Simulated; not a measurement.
Rock-salt BaSe was calculated with BLYP (PAW).

Settings: plane-wave cutoff 520 eV, 10×10×10 k mesh, Fermi–Dirac smearing 0.01 eV, scalar-relativistic PAW data made under PBE.

Response to compression and expansion:

```json
[
 {"V (Å³/atom)": "36.557", "P (GPa)": "2.28", "direct gap at Γ (eV)": "3.202", "smallest gap on the k mesh (eV)": "2.111"},
 {"V (Å³/atom)": "37.335", "P (GPa)": "1.43", "direct gap at Γ (eV)": "3.108", "smallest gap on the k mesh (eV)": "2.139"},
 {"V (Å³/atom)": "38.113", "P (GPa)": "0.67", "direct gap at Γ (eV)": "3.019", "smallest gap on the k mesh (eV)": "2.163"},
 {"V (Å³/atom)": "38.891", "P (GPa)": "-0.01", "direct gap at Γ (eV)": "2.933", "smallest gap on the k mesh (eV)": "2.185"},
 {"V (Å³/atom)": "39.668", "P (GPa)": "-0.62", "direct gap at Γ (eV)": "2.851", "smallest gap on the k mesh (eV)": "2.205"},
 {"V (Å³/atom)": "40.446", "P (GPa)": "-1.17", "direct gap at Γ (eV)": "2.772", "smallest gap on the k mesh (eV)": "2.223"},
 {"V (Å³/atom)": "41.224", "P (GPa)": "-1.66", "direct gap at Γ (eV)": "2.697", "smallest gap on the k mesh (eV)": "2.239"}
]
```

The fundamental gap (2.19 eV at the equilibrium volume, with added k points) lies elsewhere than Γ–Γ.

Measured, for comparison: band gap 3.42 eV (2 K, zero-point motion not removed, indirect Γ–X, single crystal, as cited; as tabulated in Sobolev et al. (2017), doi:10.1007/s10812-017-0427-1).

Spin–orbit coupling is not included.
